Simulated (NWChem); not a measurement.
# S2O (Disulfur monoxide): SVWN5/def2-TZVP

We compute energy and gradient of S2O (Disulfur monoxide). 

The results are computed with NWChem 7.3.0.

2 further runs of the same task are left out: 2 set aside as unsound or not needed. Runs told in other sessions of the task aren't counted.

## Step 1: Starting point

S2O: 3 atoms, total charge 0, spin state singlet. As SMILES, `O=S=S`. The coordinates come from a PBE0-D4/def2-TZVP relaxation.

Bond lengths: O1–S2 1.453 Å, S2–S3 1.880 Å. Angles: O1–S2–S3 117.8°.

## Step 2: Energy and gradient at SVWN5/def2-TZVP

Input file os2.nw:

```
start os2
title "Disulfur monoxide"
memory total 2200 mb
charge 0

geometry noautosym nocenter noautoz
O        0.451630       1.204020       0.493170
S        0.529120      -0.205510       0.148940
S       -0.980740      -0.998510      -0.642110
end

basis spherical bse
* library def2-TZVP
end

dft
xc slater vwn_5
grid fine
convergence energy 1e-08
iterations 100
mulliken
print medium
end

task dft gradient
```

The run is started by

```
$ nwchem os2.nw > os2.out
```

**Question.** What will come out? Wanted: total energy; dipole moment; HOMO energy; LUMO energy; HOMO–LUMO gap; largest force on an atom.

**Answer.** As computed:

At SVWN5/def2-TZVP:

| quantity | value |
| --- | --- |
| total energy | -868.41507 Eh |
| dipole moment | 1.41 D |
| HOMO energy | -7.01 eV |
| LUMO energy | -4.84 eV |
| HOMO–LUMO gap | 2.18 eV |
| largest force on an atom | 0.636 eV/Å |

In words: The run may have ended on a state above the lowest. The largest force is 0.64 eV/Å: the shape isn't a stationary point for this species at this level. The SCF solution is unstable: a lower one exists. Mulliken charges run from -0.28 on O1 to +0.37 on S2. The measured dipole moment is 1.47 D (NIST CCCBDB); the computed value is 0.06 D (4 %) too low.

**Sources of the measured values.**

NIST CCCBDB quotes, for the gas: dipole moment 1.47 D.

Timing: the NWChem run behind this (3 atoms in its input) took 30 s (wall time) on one thread of Intel Xeon Platinum 8223CL (Skylake/Cascade Lake). The host was shared with other jobs, which can slow a run.
